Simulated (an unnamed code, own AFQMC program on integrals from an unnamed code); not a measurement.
**SiO+ (doublet): AFQMC on the coupled-cluster ladder, 6-31G**

Aim: compute SiO+ (doublet) with auxiliary-field quantum Monte Carlo on the same integrals as coupled cluster, and set the energies side by side.

Computed with the unnamed code, Gaussian basis, and an in-house AFQMC program on its integrals; all values are calculated. Level: 6-31G, frozen cores.

The runs, in order: Full CI; PBE (unrestricted); r2SCAN (unrestricted); PBE0 (unrestricted); B3LYP (unrestricted); wB97M-V (unrestricted); B2PLYP (unrestricted); CCSD(T) on UHF; Full CI; Full CI (quartet); CCSDT(Q) on UHF; CCSDTQ on UHF; CCSD(T) on UHF; CCSD(T) on UHF; PBE (unrestricted); r2SCAN (unrestricted); PBE0 (unrestricted); B3LYP (unrestricted); wB97M-V (unrestricted); B2PLYP (unrestricted); Phaseless AFQMC, CISD trial on UHF; Free-projection AFQMC, CISD trial on UHF; Free-projection AFQMC, CISD trial on UHF.

2 further runs of the same task are left out: 2 that didn't finish.

## Step 1: The geometry

The geometry is a PBE0/def2-TZVP stationary point (not a proven minimum) of the parent state, kept for this charge and spin.

2 atoms, charge 1, spin multiplicity 2.

Atoms are counted from 1 here; the program's logs count them from 0.

Bond lengths: Si1–O2 1.509 Å.

## Step 2: Full CI

File in.yaml:

```yaml
crystal:
  periodic: [false, false, false]
  atoms:
    - {symbol: Si, position_ang: [0.000000, 0.000000, 0.000000]}
    - {symbol: O, position_ang: [0.000000, 0.000000, 1.508831]}
basis:
  gaussian: {orbitals: 6-31G}
total_charge: 1
magnetization: {spin_polarized: false, initial_magnetization: 1}
correlation: {method: fci, electrons: outside_noble_gas}
```

Run with:

```
$ dft run in.yaml --threads 1 --pin off --events-out ev --progress --plain --max-ram 16896MiB --backend cuda --devices 0, --max-vram 18GiB
```

What it wrote (excerpt; [...] marks lines left out):

```text
Functional definition: HF
  name "HF"
  cite "Fock, Z. Phys. 61, 126 (1930) doi:10.1007/BF01340294"
  parent pbe
[...]
392 factors; integrals over basis functions are off by at most 7.4e-8 eV
[...]
mean field -9886.52348423 eV, -363.3230367191 hartree, gradient 9.0e-7 eV, S^2 0.750000; 11 other end points of the search recorded, 0 dependent functions left out
[...]
determinant -9886.52348423 eV, -363.3230367191 hartree, with singles and doubles -9890.29539219 eV, -363.4616517799 hartree
determinant -9886.31996547 eV, -363.3155575427 hartree, with singles and doubles -9891.29702538 eV, -363.4984611206 hartree
6 core orbitals not correlated: weight in the atoms' cores, before any rotation towards them, 1.000 or more for the frozen orbitals, at most 0.000 for the correlated occupied ones
reference -9886.52348423 eV, -363.3230367191 hartree; 5, 4 occupied and 11, 12 virtual orbitals, 392 factors
state -9891.58992211 eV, -363.5092248769 hartree
6 core orbitals not correlated: weight in the atoms' cores, before any rotation towards them, 1.000 or more for the frozen orbitals, at most 0.000 for the correlated occupied ones
state -9891.59056500 eV, -363.5092485027 hartree
Total energy: -9891.59056500 eV, -363.5092485027 hartree
```

It took 56 s on 1 × NVIDIA H100 80GB HBM3 with 1 thread of AMD EPYC 7R13 (Zen 3), shared host.

From the report: 1,989,600 determinants, symmetry A1.

## Step 3: PBE (unrestricted)

in.yaml: that of step 2 with these lines changed.

```diff
@@ -8,3 +8,4 @@
 total_charge: 1
-magnetization: {spin_polarized: false, initial_magnetization: 1}
-correlation: {method: fci, electrons: outside_noble_gas}
+magnetization: {spin_polarized: true, initial_magnetization: 1}
+hamiltonian: {xc: {name: PBE}}
+output: {orbitals: {seedname: orbitals}}
```

Run with:

```
$ dft run in.yaml --threads 1 --pin off --events-out ev --progress --plain --max-ram 5632MiB --backend cpu
```

What it wrote:

```text
Functional definition: PBE
  name "PBE"
  cite "Perdew, Burke & Ernzerhof, Phys. Rev. Lett. 77, 3865 (1996) doi:10.1103/PhysRevLett.77.3865"
  parent pbe
  parameter kappa = 0.804
  parameter beta = 0.06672455060314922
  exchange = pbe_x(kappa = kappa, mu = beta*pi^2/3)
  correlation = pbe_c(beta = beta)
216 factors; integrals over basis functions are off by at most 1.2e-4 eV
mean field evaluation 1: about -9869.6104 eV, gradient 8.6e1 eV
mean field evaluation 2: about -9626.8719 eV, gradient 1.4e2 eV
mean field evaluation 4: about -9904.0746 eV, gradient 1.2e1 eV
mean field evaluation 8: about -9905.1428 eV, gradient 6.1e-1 eV
mean field evaluation 16: about -9905.1412 eV, gradient 2.5e-5 eV
mean field evaluation 32: about -9904.0598 eV, gradient 6.3e0 eV
mean field -9905.14123599 eV, -364.0072264767 hartree, gradient 2.5e-5 eV, S^2 0.753216; 5 other end points of the search recorded, 0 dependent functions left out
reference -9905.14126290 eV, -364.0072274659 hartree; 11, 10 occupied and 11, 12 virtual orbitals, 216 factors
Total energy: -9905.14126290 eV, -364.0072274659 hartree
```

Wall time 0.54 s (1 thread of AMD EPYC 7R13 (Zen 3), shared host).

From the report: ⟨S²⟩ of the determinant 0.753 (pure doublet: 0.75).

## Step 4: r2SCAN (unrestricted)

in.yaml: that of step 3 with these lines changed.

```diff
@@ -9,3 +9,2 @@
 magnetization: {spin_polarized: true, initial_magnetization: 1}
-hamiltonian: {xc: {name: PBE}}
-output: {orbitals: {seedname: orbitals}}
+hamiltonian: {xc: {name: r2SCAN}}
```

Same command.

What it wrote:

```text
Functional definition: r2SCAN
  name "r2SCAN"
  cite "Furness, Kaplan, Ning, Perdew & Sun, J. Phys. Chem. Lett. 11, 8208 (2020) doi:10.1021/acs.jpclett.0c02405"
  cite "Furness, Kaplan, Ning, Perdew & Sun, J. Phys. Chem. Lett. 11, 9248 (2020) doi:10.1021/acs.jpclett.0c03077"
  parent r2scan
  parameter k0 = 0.174
  parameter k1 = 0.065
  parameter a1 = 4.9479
  exchange = r2scan_x(k0 = k0, k1 = k1, a1 = a1)
  correlation = r2scan_c
216 factors; integrals over basis functions are off by at most 1.2e-4 eV
mean field evaluation 1: about -9877.5945 eV, gradient 8.1e1 eV
mean field evaluation 2: about -9672.8580 eV, gradient 1.5e2 eV
mean field evaluation 4: about -9907.5916 eV, gradient 1.8e1 eV
mean field evaluation 8: about -9909.2605 eV, gradient 1.3e-1 eV
mean field evaluation 16: about -9909.2603 eV, gradient 2.0e-4 eV
mean field -9909.26032699 eV, -364.1586002789 hartree, gradient 1.0e-5 eV, S^2 0.757257; 0 other end points of the search recorded, 0 dependent functions left out
reference -9909.26033670 eV, -364.1586006357 hartree; 11, 10 occupied and 11, 12 virtual orbitals, 216 factors
Total energy: -9909.26033670 eV, -364.1586006357 hartree
```

It took 0.72 s on 1 thread of AMD EPYC 7R13 (Zen 3), shared host.

From the report: ⟨S²⟩ of the determinant 0.757 (pure doublet: 0.75).

## Step 5: PBE0 (unrestricted)

in.yaml: that of step 4 with these lines changed.

```diff
@@ -9,2 +9,3 @@
 magnetization: {spin_polarized: true, initial_magnetization: 1}
-hamiltonian: {xc: {name: r2SCAN}}
+hamiltonian: {xc: {name: PBE0}}
+output: {orbitals: {seedname: orbitals}}
```

Launched as before.

What it wrote:

```text
Functional definition: PBE0
  name "PBE0"
  cite "Adamo & Barone, J. Chem. Phys. 110, 6158 (1999) doi:10.1063/1.478522"
  cite "Perdew, Burke & Ernzerhof, Phys. Rev. Lett. 77, 3865 (1996) doi:10.1103/PhysRevLett.77.3865"
  parent pbe
  parameter a = 0.25
  parameter kappa = 0.804
  parameter beta = 0.06672455060314922
  exchange = (1 - a)*pbe_x(kappa = kappa, mu = beta*pi^2/3) + a*exact_x
  correlation = pbe_c(beta = beta)
216 factors; integrals over basis functions are off by at most 1.2e-4 eV
mean field evaluation 1: about -9876.3720 eV, gradient 7.8e1 eV
mean field evaluation 2: about -9692.4938 eV, gradient 1.4e2 eV
mean field evaluation 4: about -9905.0600 eV, gradient 4.9e0 eV
mean field evaluation 8: about -9905.2830 eV, gradient 9.3e-2 eV
mean field evaluation 16: about -9905.2983 eV, gradient 1.1e-4 eV
mean field -9905.29825520 eV, -364.0129968264 hartree, gradient 8.3e-6 eV, S^2 0.759053; 1 other end points of the search recorded, 0 dependent functions left out
reference -9905.29827515 eV, -364.0129975596 hartree; 11, 10 occupied and 11, 12 virtual orbitals, 216 factors
Total energy: -9905.29827515 eV, -364.0129975596 hartree
```

Wall time 0.42 s (1 thread of AMD EPYC 7R13 (Zen 3), shared host).

From the report: ⟨S²⟩ of the determinant 0.759 (pure doublet: 0.75).

## Step 6: B3LYP (unrestricted)

in.yaml: that of step 5 with these lines changed.

```diff
@@ -9,3 +9,2 @@
 magnetization: {spin_polarized: true, initial_magnetization: 1}
-hamiltonian: {xc: {name: PBE0}}
-output: {orbitals: {seedname: orbitals}}
+hamiltonian: {xc: {name: B3LYP}}
```

Same command.

What it wrote (excerpt; [...] marks lines left out):

```text
Functional definition: B3LYP
  name "B3LYP"
  cite "Stephens, Devlin, Chabalowski & Frisch, J. Phys. Chem. 98, 11623 (1994) doi:10.1021/j100096a001"
  cite "Becke, Phys. Rev. A 38, 3098 (1988) doi:10.1103/PhysRevA.38.3098"
  cite "Lee, Yang & Parr, Phys. Rev. B 37, 785 (1988) doi:10.1103/PhysRevB.37.785"
  cite "Vosko, Wilk & Nusair, Can. J. Phys. 58, 1200 (1980) doi:10.1139/p80-159"
[...]
216 factors; integrals over basis functions are off by at most 1.2e-4 eV
[...]
mean field -9911.44515327 eV, -364.2388911639 hartree, gradient 3.5e-5 eV, S^2 0.757077; 1 other end points of the search recorded, 0 dependent functions left out
reference -9911.44531394 eV, -364.2388970685 hartree; 11, 10 occupied and 11, 12 virtual orbitals, 216 factors
Total energy: -9911.44531394 eV, -364.2388970685 hartree
```

It took 0.45 s on 1 thread of AMD EPYC 7R13 (Zen 3), shared host.

From the report: ⟨S²⟩ of the determinant 0.757 (pure doublet: 0.75).

## Step 7: wB97M-V (unrestricted)

in.yaml: that of step 6 with these lines changed.

```diff
@@ -9,2 +9,3 @@
 magnetization: {spin_polarized: true, initial_magnetization: 1}
-hamiltonian: {xc: {name: B3LYP}}
+hamiltonian: {xc: {name: wB97M-V}}
+output: {orbitals: {seedname: orbitals}}
```

Launched as before.

What it wrote (excerpt; [...] marks lines left out):

```text
Functional definition: wB97M-V
  name "wB97M-V"
  cite "Mardirossian & Head-Gordon, J. Chem. Phys. 144, 214110 (2016) doi:10.1063/1.4952647"
  cite "Becke, J. Chem. Phys. 107, 8554 (1997) doi:10.1063/1.475007"
  cite "Vydrov & Van Voorhis, J. Chem. Phys. 133, 244103 (2010) doi:10.1063/1.3521275"
  # Of w^i u^j: cxij and so on, Table III.
[...]
  gx(w, u) = 1 - cx + cx01*u + cx10*w
  gss(w, u) = css00 + css04*u^4 + css10*w + css20*w^2 + css43*w^4*u^3
  gos(w, u) = cos00 + cos10*w + (cos20 + cos21*u)*w^2 + (cos60 + cos61*u)*w^6
[...]
      + integral(e_c_pw_mod_opposite_spin*gos(b97_w_opposite, b97_u_opposite)) + vv10(b, c)
216 factors; integrals over basis functions are off by at most 1.2e-4 eV
103 factors; integrals over basis functions are off by at most 3.0e-6 eV
[...]
mean field -9910.00275300 eV, -364.1858839316 hartree, gradient 2.4e-5 eV, S^2 0.758304; 1 other end points of the search recorded, 0 dependent functions left out
reference -9910.00278388 eV, -364.1858850663 hartree; 11, 10 occupied and 11, 12 virtual orbitals, 216 factors
Total energy: -9910.00278388 eV, -364.1858850663 hartree
```

Run time: 1.8 s. Hardware: 1 thread of AMD EPYC 7R13 (Zen 3), shared host.

From the report: ⟨S²⟩ of the determinant 0.758 (pure doublet: 0.75).

## Step 8: B2PLYP (unrestricted)

in.yaml: that of step 7 with these lines changed.

```diff
@@ -9,3 +9,3 @@
 magnetization: {spin_polarized: true, initial_magnetization: 1}
-hamiltonian: {xc: {name: wB97M-V}}
-output: {orbitals: {seedname: orbitals}}
+hamiltonian: {xc: {name: B2PLYP}}
+correlation: {electrons: outside_noble_gas}
```

Launched as before.

What it wrote (excerpt; [...] marks lines left out):

```text
Functional definition: B2PLYP
  name "B2PLYP"
  cite "Grimme, J. Chem. Phys. 124, 034108 (2006) doi:10.1063/1.2148954"
  cite "Becke, Phys. Rev. A 38, 3098 (1988) doi:10.1103/PhysRevA.38.3098"
  cite "Lee, Yang & Parr, Phys. Rev. B 37, 785 (1988) doi:10.1103/PhysRevB.37.785"
[...]
216 factors; integrals over basis functions are off by at most 1.2e-4 eV
[...]
mean field -9903.69619172 eV, -363.9541220792 hartree, gradient 3.6e-6 eV, S^2 0.771747; 4 other end points of the search recorded, 0 dependent functions left out
6 core orbitals not correlated: weight in the atoms' cores, before any rotation towards them, 1.000 or more for the frozen orbitals, at most 0.000 for the correlated occupied ones
reference -9903.69629195 eV, -363.9541257628 hartree; 5, 4 occupied and 11, 12 virtual orbitals, 216 factors
second order -6.48790857 eV of doubles, -0.00000000 eV of singles
Total energy: -9905.44802727 eV, -364.0185008482 hartree
```

Wall time 0.93 s (1 thread of AMD EPYC 7R13 (Zen 3), shared host).

From the report: ⟨S²⟩ of the determinant 0.772 (pure doublet: 0.75).

## Step 9: CCSD(T) on UHF

in.yaml: that of step 8 with these lines changed.

```diff
@@ -9,3 +9,2 @@
 magnetization: {spin_polarized: true, initial_magnetization: 1}
-hamiltonian: {xc: {name: B2PLYP}}
-correlation: {electrons: outside_noble_gas}
+correlation: {method: ccsd_t, electrons: outside_noble_gas, hamiltonian_folder: ham}
```

Run with:

```
$ dft run in.yaml --threads 1 --pin off --events-out ev --progress --plain --max-ram 16896MiB --backend cuda --devices 0, --max-vram 18GiB
```

What it wrote (excerpt; [...] marks lines left out):

```text
Functional definition: HF
  name "HF"
  cite "Fock, Z. Phys. 61, 126 (1930) doi:10.1007/BF01340294"
  parent pbe
[...]
216 factors; integrals over basis functions are off by at most 1.2e-4 eV
[...]
mean field -9886.63657841 eV, -363.3271928538 hartree, gradient 3.1e-6 eV, S^2 0.876445; 14 other end points of the search recorded, 0 dependent functions left out
determinant -9886.63657841 eV, -363.3271928538 hartree, with singles and doubles -9890.77508055 eV, -363.4792800021 hartree
determinant -9886.55332421 eV, -363.3241333180 hartree, with singles and doubles -9890.29568697 eV, -363.4616626130 hartree
determinant -9886.52761371 eV, -363.3231884746 hartree, with singles and doubles -9891.30606600 eV, -363.4987933573 hartree
determinant -9882.71664416 eV, -363.1831379269 hartree, with singles and doubles -9885.68093140 eV, -363.2920734738 hartree
determinant -9886.63657841 eV, -363.3271928538 hartree, with singles and doubles -9891.28343372 eV, -363.4979616367 hartree
determinant -9886.52761371 eV, -363.3231884746 hartree, with singles and doubles -9891.31712799 eV, -363.4991998780 hartree
6 core orbitals not correlated: weight in the atoms' cores, before any rotation towards them, 1.000 or more for the frozen orbitals, at most 0.000 for the correlated occupied ones
reference -9886.52761371 eV, -363.3231884746 hartree; 5, 4 occupied and 11, 12 virtual orbitals, 216 factors
second order -3.98392400 eV of doubles, -0.00000000 eV of singles
cycle   1  -4.78951503 eV  change   -7.5e-7 eV  update   1.4e-6
perturbative correction -0.18340017 eV, -0.0067398320 hartree
Total energy: -9891.50052891 eV, -363.5059397376 hartree
```

Run time: 32 s. Hardware: 1 × NVIDIA H100 80GB HBM3 with 1 thread of AMD EPYC 7R13 (Zen 3), shared host.

From the report: ⟨S²⟩ of the determinant 0.793 (pure doublet: 0.75); correlation -4.9729 eV; T1 0.091; largest double amplitude 0.12.

This run also writes the integrals to the folder ham.

## Step 10: Full CI

File in.yaml:

```yaml
hamiltonian:
  integrals:
    folder: ../ham
correlation: {method: fci}
```

Launched as before.

What it wrote:

```text
Functional definition: HF
  name "HF"
  cite "Fock, Z. Phys. 61, 126 (1930) doi:10.1007/BF01340294"
  parent pbe
  exchange = exact_x
  correlation = 0
reference -9886.52761371 eV, -363.3231884746 hartree; 5, 4 occupied and 11, 12 virtual orbitals, 216 factors
state -9891.59052103 eV, -363.5092468871 hartree
Total energy: -9891.59052103 eV, -363.5092468871 hartree
```

It took 16 s on 1 × NVIDIA H100 80GB HBM3 with 1 thread of AMD EPYC 7R13 (Zen 3), shared host.

From the report: 1,989,600 determinants.

## Step 11: Full CI (quartet)

File in.yaml:

```yaml
crystal:
  periodic: [false, false, false]
  atoms:
    - {symbol: Si, position_ang: [0.000000, 0.000000, 0.000000]}
    - {symbol: O, position_ang: [0.000000, 0.000000, 1.508831]}
basis:
  gaussian: {orbitals: 6-31G}
total_charge: 1
magnetization: {spin_polarized: false, initial_magnetization: 3}
correlation: {method: fci, electrons: outside_noble_gas}
```

The command is unchanged.

What it wrote (excerpt; [...] marks lines left out):

```text
Functional definition: HF
  name "HF"
  cite "Fock, Z. Phys. 61, 126 (1930) doi:10.1007/BF01340294"
  parent pbe
[...]
392 factors; integrals over basis functions are off by at most 7.4e-8 eV
[...]
mean field -9883.41711389 eV, -363.2088797149 hartree, gradient 3.1e-6 eV, S^2 3.750000; 11 other end points of the search recorded, 0 dependent functions left out
[...]
determinant -9883.41711389 eV, -363.2088797149 hartree, with singles and doubles -9886.59827674 eV, -363.3257852934 hartree
determinant -9882.98029590 eV, -363.1928269498 hartree, with singles and doubles -9886.08315055 eV, -363.3068547548 hartree
determinant -9880.89171085 eV, -363.1160728649 hartree, with singles and doubles -9883.39228727 eV, -363.2079673533 hartree
determinant -9883.41711389 eV, -363.2088797149 hartree, with singles and doubles -9886.64803132 eV, -363.3276137403 hartree
determinant -9882.98029590 eV, -363.1928269498 hartree, with singles and doubles -9886.09437102 eV, -363.3072670995 hartree
6 core orbitals not correlated: weight in the atoms' cores, before any rotation towards them, 1.000 or more for the frozen orbitals, at most 0.000 for the correlated occupied ones
reference -9883.41711389 eV, -363.2088797149 hartree; 6, 3 occupied and 10, 13 virtual orbitals, 392 factors
state -9887.03946664 eV, -363.3419987231 hartree
Total energy: -9887.03946664 eV, -363.3419987231 hartree
```

It took 29 s on 1 × NVIDIA H100 80GB HBM3 with 1 thread of AMD EPYC 7R13 (Zen 3), shared host.

From the report: 1,120,064 determinants, symmetry A1.

## Step 12: CCSDT(Q) on UHF

in.yaml: that of step 11 with these lines changed.

```diff
@@ -8,3 +8,3 @@
 total_charge: 1
-magnetization: {spin_polarized: false, initial_magnetization: 3}
-correlation: {method: fci, electrons: outside_noble_gas}
+magnetization: {spin_polarized: true, initial_magnetization: 1}
+correlation: {method: ccsdt_q, electrons: outside_noble_gas}
```

Same command.

What it wrote (excerpt; [...] marks lines left out):

```text
Functional definition: HF
  name "HF"
  cite "Fock, Z. Phys. 61, 126 (1930) doi:10.1007/BF01340294"
  parent pbe
[...]
392 factors; integrals over basis functions are off by at most 7.4e-8 eV
[...]
mean field -9886.63671303 eV, -363.3271978008 hartree, gradient 3.1e-6 eV, S^2 0.876449; 14 other end points of the search recorded, 0 dependent functions left out
determinant -9886.63671303 eV, -363.3271978008 hartree, with singles and doubles -9890.77529393 eV, -363.4792878436 hartree
determinant -9886.55344910 eV, -363.3241379077 hartree, with singles and doubles -9890.29586303 eV, -363.4616690829 hartree
determinant -9886.52775461 eV, -363.3231936528 hartree, with singles and doubles -9891.30625801 eV, -363.4988004138 hartree
determinant -9882.71681144 eV, -363.1831440744 hartree, with singles and doubles -9885.68113845 eV, -363.2920810827 hartree
determinant -9886.63671303 eV, -363.3271978008 hartree, with singles and doubles -9891.28362988 eV, -363.4979688453 hartree
determinant -9886.52775461 eV, -363.3231936528 hartree, with singles and doubles -9891.31731926 eV, -363.4992069073 hartree
6 core orbitals not correlated: weight in the atoms' cores, before any rotation towards them, 1.000 or more for the frozen orbitals, at most 0.000 for the correlated occupied ones
reference -9886.52775461 eV, -363.3231936528 hartree; 5, 4 occupied and 11, 12 virtual orbitals, 392 factors
second order -3.98398893 eV of doubles, -0.00000000 eV of singles
cycle   1  -3.95838057 eV  change    2.6e-2 eV  update   1.4e-1
[...]
cycle  22  -5.03473144 eV  change    4.5e-7 eV  update   3.3e-7
perturbative correction -0.05363685 eV, -0.0019711179 hartree
Total energy: -9891.61612290 eV, -363.5101877383 hartree
```

Run time: 37 s. Hardware: 1 × NVIDIA H100 80GB HBM3 with 1 thread of AMD EPYC 7R13 (Zen 3), shared host.

From the report: ⟨S²⟩ of the determinant 0.793 (pure doublet: 0.75); correlation -5.0884 eV; T1 0.097; largest double amplitude 0.13.

## Step 13: CCSDTQ on UHF

in.yaml: that of step 12 with these lines changed.

```diff
@@ -9,2 +9,2 @@
 magnetization: {spin_polarized: true, initial_magnetization: 1}
-correlation: {method: ccsdt_q, electrons: outside_noble_gas}
+correlation: {method: ccsdtq, electrons: outside_noble_gas}
```

The command is unchanged.

What it wrote (excerpt; [...] marks lines left out):

```text
Functional definition: HF
  name "HF"
  cite "Fock, Z. Phys. 61, 126 (1930) doi:10.1007/BF01340294"
  parent pbe
[...]
392 factors; integrals over basis functions are off by at most 7.4e-8 eV
[...]
mean field -9886.63671303 eV, -363.3271978008 hartree, gradient 3.1e-6 eV, S^2 0.876449; 14 other end points of the search recorded, 0 dependent functions left out
determinant -9886.63671303 eV, -363.3271978008 hartree, with singles and doubles -9890.77529393 eV, -363.4792878436 hartree
determinant -9886.55344910 eV, -363.3241379077 hartree, with singles and doubles -9890.29586303 eV, -363.4616690829 hartree
determinant -9886.52775461 eV, -363.3231936528 hartree, with singles and doubles -9891.30625801 eV, -363.4988004138 hartree
determinant -9882.71681144 eV, -363.1831440744 hartree, with singles and doubles -9885.68113845 eV, -363.2920810827 hartree
determinant -9886.63671303 eV, -363.3271978008 hartree, with singles and doubles -9891.28362988 eV, -363.4979688453 hartree
determinant -9886.52775461 eV, -363.3231936528 hartree, with singles and doubles -9891.31731926 eV, -363.4992069073 hartree
6 core orbitals not correlated: weight in the atoms' cores, before any rotation towards them, 1.000 or more for the frozen orbitals, at most 0.000 for the correlated occupied ones
reference -9886.52775461 eV, -363.3231936528 hartree; 5, 4 occupied and 11, 12 virtual orbitals, 392 factors
second order -3.98398893 eV of doubles, -0.00000000 eV of singles
cycle   1  -3.95838233 eV  change    2.6e-2 eV  update   1.4e-1
[...]
cycle  25  -5.06407275 eV  change   -1.1e-7 eV  update   2.0e-7
Total energy: -9891.59182736 eV, -363.5092948937 hartree
```

Wall time 39 s (1 × NVIDIA H100 80GB HBM3 with 1 thread of AMD EPYC 7R13 (Zen 3), shared host).

From the report: ⟨S²⟩ of the determinant 0.793 (pure doublet: 0.75); correlation -5.0641 eV; T1 0.098; largest double amplitude 0.13.

(Continued in part 2 of 2.)
